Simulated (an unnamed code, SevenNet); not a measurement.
Ladder of methods for the formation enthalpy of zinc-blende BP

Reference value: -0.599 ± 0.03 eV/atom (measured, 298 K, copied from a table, unchecked, not corrected to a static lattice; as tabulated in Wang et al. (2021), doi:10.1038/s41598-021-94550-5).

```json
[
 {"level (code)": "SevenNet-l3i5", "value (eV/atom)": "-0.424", "difference (eV/atom)": "+0.175"},
 {"level (code)": "LDA (unnamed code)", "value (eV/atom)": "-0.453", "difference (eV/atom)": "+0.146"},
 {"level (code)": "PBE (unnamed code)", "value (eV/atom)": "-0.429", "difference (eV/atom)": "+0.170"},
 {"level (code)": "PBE-D3(BJ) (unnamed code)", "value (eV/atom)": "-0.468", "difference (eV/atom)": "+0.131"},
 {"level (code)": "r²SCAN-D4 (unnamed code)", "value (eV/atom)": "-0.505", "difference (eV/atom)": "+0.094"}
]
```

The differences don't rank the levels by accuracy, since the elements' reference phases differ between calculation and table.

The reference isn't brought to a static lattice, while the calculations are for one, so the differences are not the levels' errors alone.  All levels take alpha-boron and black phosphorus as the elements, while thermochemical tables take beta-boron and mostly white phosphorus. White phosphorus is less stable than black, so a formation enthalpy counted from it is more negative. This alone can make up a large part of the positive differences. Each level is taken at its own relaxed cell. The unnamed code's density-functional and Hartree–Fock values are scalar-relativistic unless marked +SOC, with PAW data made under PBE.

Machine-learned potentials (SevenNet-l3i5) are trained on DFT data: a solid inside that data is no test of them.

Differences are worked out from the printed values.

The unnamed code is a program for electronic structure.
